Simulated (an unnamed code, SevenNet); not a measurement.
# Litharge PbO, lattice parameter c

Reference value: 5.023 Å (measured, room temperature, not corrected to a static lattice, sources range from 4.995 to 5.023; as tabulated in Canepa et al. (2012), arXiv:1204.2842).

| level (code) | value (Å) |
|---|---|
| SevenNet-l3i5 (SevenNet) | 5.347 |
| PBE (unnamed code) | [?] |
| rVV10 (unnamed code) | 4.992 |
| r²SCAN+rVV10 (unnamed code) | 5.011 |
| PBE0 (unnamed code) | 5.577 |

Q: Complete the blanks.

A: 
- PBE (unnamed code), value (Å): 5.616

Differences against the reference: SevenNet-l3i5 +6.45 %, PBE +11.8 %, rVV10 -0.62 %, r²SCAN+rVV10 -0.24 %, PBE0 +11.0 %.

The reference is not for a static lattice or low temperature, so close values are not ranked against it. Off by more than 1.75 % (a bound picked here): SevenNet-l3i5 (+6.45 %), PBE (+11.8 %), PBE0 (+11.0 %). PBE and PBE0 keep the litharge structure (P4/nmm); their very large miss is in the spacing of its layers, which are held too weakly without a dispersion term.

The reference has no zero-point or thermal correction, while the calculations are for a static lattice, so the differences are not the levels' errors alone. A static lattice is as a rule a little smaller than the measured one.  Density-functional levels without +SOC have no spin–orbit coupling. PBE, PBE0: the cell comes from a level without a dispersion term, which matters for the spacing of layers, chains or molecules. Cutoffs and k meshes differ between the levels. The unnamed code's density-functional and Hartree–Fock values are scalar-relativistic unless marked +SOC, with PAW data made under PBE.

Machine-learned potentials (SevenNet-l3i5) are trained on DFT data, which may include these solids.

Differences are worked out from the printed values.
